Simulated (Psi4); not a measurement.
# C6H6 (fulvene) at BLYP/def2-SVP

Aim: the vertical singlet–triplet gap of C6H6 (fulvene) at BLYP/def2-SVP, from 2 runs. 

The calculation is run with Psi4 1.11.

**The experiment to reproduce.**

From NIST CCCBDB, for the gas: dipole moment 0.42 D.

The results are compared with them further down.

## Step 1: The molecule

C6H6: 12 atoms, total charge 0, spin state singlet. SMILES: `C=C1C=CC=C1`. The shape is that of a PBE0-D4/def2-TZVP optimisation.

Bond lengths: C1–C2 1.336 Å, C2–C3 1.465 Å, C3–C4 1.346 Å, C4–C5 1.466 Å, C2–C6 1.465 Å, C5–C6 1.346 Å, C1–H7 1.084 Å, C1–H8 1.084 Å, C3–H9 1.081 Å, C4–H10 1.082 Å, C5–H11 1.082 Å, C6–H12 1.081 Å. Some angles: C1–C2–C3 126.8°, C1–C2–C6 126.8°, C3–C2–C6 106.3°, C2–C3–C4 107.8°, C3–C4–C5 109.0°, C4–C5–C6 109.0°, C2–C6–C5 107.8°, C2–C1–H7 121.3°, C2–C1–H8 121.3°, C2–C3–H9 124.6°.

## Step 2: A single-point energy at BLYP/def2-SVP

input.in

```
memory 1600 MB

molecule {
  0 1
  C     -1.54598494    -3.01902646     1.71322570
  C     -0.51003708    -1.01629471     0.57731133
  C      1.23380219     0.81333812     1.70566680
  C      1.82320777     2.52750869    -0.07880158
  C      0.49416338     1.88481284    -2.42395170
  C     -0.89119484    -0.21429494    -2.04411675
  H     -2.82211699    -4.27040310     0.71148189
  H     -1.14404020    -3.45857675     3.67381656
  H      1.89426147     0.74568593     3.63658895
  H      3.07061598     4.13150823     0.14475302
  H      0.62965674     2.95099632    -4.16287768
  H     -2.08701353    -1.17956705    -3.38884586
  units bohr
  symmetry c1
}

set globals {
  puream               true
  e_convergence        1e-09
  d_convergence        1e-08
  scf_type             pk
  dft_radial_points    99
  dft_spherical_points 590
}

E, wfn = energy('blyp/def2-SVP', return_wfn=True)
oeprop(wfn, 'DIPOLE', 'QUADRUPOLE', 'MAYER_INDICES', title='BLYP')
```

The run is started by

```bash
$ psi4 -n 1 input.in input.out
```

input.out:

```text
[...]
  Running in c1 symmetry.
[...]
  Nuclear repulsion =  201.663546934606927
[...]
  Multiplicity = 1
[...]
  Nalpha       = 21
  Nbeta        = 21
[...]
    Number of basis functions: 114
[...]
   @RKS iter   1:  -231.32107380006070    2.23645e-01   8.39117e-03 ADIIS/DIIS
[...]
   @RKS iter  13:  -231.90858872814204   -1.89289e-11   3.48912e-09 DIIS
[...]
    Orbital Energies [Eh]
    ---------------------
    Doubly Occupied:
       1A     -9.939220     2A     -9.930578     3A     -9.917491
       4A     -9.917446     5A     -9.910619     6A     -9.910614
       7A     -0.773052     8A     -0.671949     9A     -0.622209
      10A     -0.555574    11A     -0.475909    12A     -0.464958
      13A     -0.442953    14A     -0.385617    15A     -0.347257
      16A     -0.341970    17A     -0.325916    18A     -0.317751
      19A     -0.297619    20A     -0.228350    21A     -0.185221
[...]
  @RKS Final Energy:  -231.90858872814204
   => Energetics <=
    Nuclear Repulsion Energy =            201.6635469346069272
    One-Electron Energy =                -710.3080629232222236
    Two-Electron Energy =                 311.3667588079022153
    DFT Exchange-Correlation Energy =     -34.6308315474289614
    Empirical Dispersion Energy =           0.0000000000000000
    VV10 Nonlocal Energy =                  0.0000000000000000
    Total Energy =                       -231.9085887281420355
[...]
 Multipole Moments:
 ------------------------------------------------------------------------------------
     Multipole            Electronic (a.u.)      Nuclear  (a.u.)        Total (a.u.)
 ------------------------------------------------------------------------------------
 L = 1.  Multiply by 2.5417464519 to convert [e a0] to [Debye]
 Dipole X            :          0.3893730           -0.4862972           -0.0969242
 Dipole Y            :          0.7536172           -0.9411144           -0.1874972
 Dipole Z            :         -0.4271469            0.5334308            0.1062838
 Magnitude           :                                                    0.2363171
 L = 2.  Multiply by 1.3450342976 to convert [e a0^2] to [Debye ang]
 Quadrupole XX       :       -105.0054675           78.0192084          -26.9862591
 Quadrupole XY       :       -103.3384396          105.5966407            2.2582011
[...]
```

Wall time 23 s (1 thread of Intel Xeon 6975P-C (Granite Rapids), shared host); peak memory 0.69 GiB.

## Step 3: The triplet: energy and gradient at UBLYP/def2-SVP

input.json

```json
{
 "schema_name": "qcschema_input",
 "schema_version": 1,
 "molecule": {
  "schema_name": "qcschema_molecule",
  "schema_version": 2,
  "symbols": ["C", "C", "C", "C", "C", "C", "H", "H", "H", "H", "H", "H"],
  "geometry": [-1.54598494, -3.01902646, 1.7132257, -0.51003708, -1.01629471, 0.57731133, 1.23380219, 0.81333812, 1.7056668, 1.82320777, 2.52750869, -0.07880158, 0.49416338, 1.88481284, -2.4239517, -0.89119484, -0.21429494, -2.04411675, -2.82211699, -4.2704031, 0.71148189, -1.1440402, -3.45857675, 3.67381656, 1.89426147, 0.74568593, 3.63658895, 3.07061598, 4.13150823, 0.14475302, 0.62965674, 2.95099632, -4.16287768, -2.08701353, -1.17956705, -3.38884586],
  "molecular_charge": 0,
  "molecular_multiplicity": 3,
  "fix_symmetry": "c1"
 },
 "driver": "gradient",
 "model": {
  "method": "blyp",
  "basis": "def2-SVP"
 },
 "keywords": {
  "reference": "uks",
  "puream": true,
  "e_convergence": 1e-09,
  "d_convergence": 1e-08,
  "scf_type": "pk",
  "dft_radial_points": 99,
  "dft_spherical_points": 590,
  "maxiter": 200,
  "scf_properties": ["QUADRUPOLE", "DIPOLE", "LOWDIN_CHARGES"]
 }
}
```

The run is started by

```bash
$ psi4 --qcschema input.json -n 1 --memory 1600MB
```

stdout, shortened:

```text
[...]
  Running in c1 symmetry.
[...]
  Nuclear repulsion =  201.663546934606927
[...]
  Multiplicity = 3
[...]
  Nalpha       = 22
  Nbeta        = 20
[...]
    Number of basis functions: 114
[...]
   @UKS iter   1:  -231.23368833881239    3.11030e-01   8.39872e-03 DIIS/ADIIS
[...]
   @UKS iter  17:  -231.82088222713017   -1.47793e-12   7.73691e-09 DIIS
[...]
   @S^2 Observed:                2.010016977E+00
[...]
  @UKS Final Energy:  -231.82088222713017
   => Energetics <=
    Nuclear Repulsion Energy =            201.6635469346069272
    One-Electron Energy =                -710.0654102038729434
    Two-Electron Energy =                 311.2423792076007203
    DFT Exchange-Correlation Energy =     -34.6613981654648740
    Empirical Dispersion Energy =           0.0000000000000000
    VV10 Nonlocal Energy =                  0.0000000000000000
    Total Energy =                       -231.8208822271301699
[...]
 Multipole Moments:
[...]
  -Total Gradient:
     Atom            X                  Y                   Z
    ------   -----------------  -----------------  -----------------
       1        0.020750411283     0.040125447625    -0.022809535166
       2       -0.012793565513    -0.024652352528     0.013947926235
       3        0.035774282938     0.068981105913    -0.039051789328
       4       -0.001768272370    -0.058686276015     0.111152354856
       5       -0.078174259459    -0.095662562015    -0.023588548906
       6        0.035757800825     0.069005778011    -0.039132014326
       7        0.006665124756     0.006982948221     0.004322659594
       8       -0.001456211615     0.003034468932    -0.009954172842
       9       -0.003376531269     0.000981662135    -0.011116694699
      10       -0.006399922378    -0.009121593049     0.000618008023
      11       -0.001919482963    -0.006947734841     0.008498089166
      12        0.006941516773     0.005960838093     0.007112721587
[...]
```

Wall time 51 s (1 thread of Intel Xeon 6975P-C (Granite Rapids), shared host); peak memory 0.69 GiB.

## Step 4: What came out

At BLYP/def2-SVP:

| quantity | value |
| --- | --- |
| singlet: total energy | -231.90859 Eh |
| singlet: dipole moment | 0.60 D |
| singlet: HOMO energy | -5.04 eV |
| singlet: LUMO energy | -2.46 eV |
| singlet: HOMO–LUMO gap | 2.58 eV |
| triplet: total energy | -231.82088 Eh |
| triplet: dipole moment | 1.15 D |
| triplet: HOMO energy (highest over α and β) | -2.81 eV |
| triplet: ⟨S²⟩ | 2.010 |
| triplet: largest force on an atom | 6.468 eV/Å |
| vertical energy of the triplet above the singlet | 2.387 eV |

At this shape the triplet lies 2.39 eV (55 kcal/mol) above the singlet. At BLYP/def2-SVP: Experiment gives 0.42 D for the dipole moment (NIST CCCBDB), so the computed value is 0.18 D (43 %) too high.
